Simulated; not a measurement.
# Zinc-blende CdSe: band gap by level of theory

The reference, 1.77 eV (measured, low temperature, zero-point motion not removed, our sources range from 1.75 to 1.90; as tabulated in arXiv:1206.3780), is not set against levels without spin–orbit coupling, which matters for this solid.

```csv
level (code),value (eV),cell (Å³/atom)
PBE-D3(BJ),0.58,28.54
PBE-D4,0.58,28.54
r²SCAN-D4,1.07,28.51
PBE0,2.06,28.91
Hartree–Fock,7.19,31.26
```

Computed values are for a static lattice. Levels without +SOC have no spin–orbit coupling; where heavier elements are present it shifts gaps, mostly down, and can invert bands.  PBE-D3(BJ), PBE-D4, r²SCAN-D4: the gap is read on the k mesh or supercell of the run alone and can be too large. Hartree–Fock: the cell is over a tenth larger than the published one (the structure is still zinc blende; the method leaves out electron correlation, which would draw the atoms closer). Each level is taken at its own relaxed cell. Cutoffs and k meshes differ between the levels. The program's density-functional and Hartree–Fock values are scalar-relativistic unless marked +SOC, with PAW data made under PBE.

The program is a code for electronic structure.
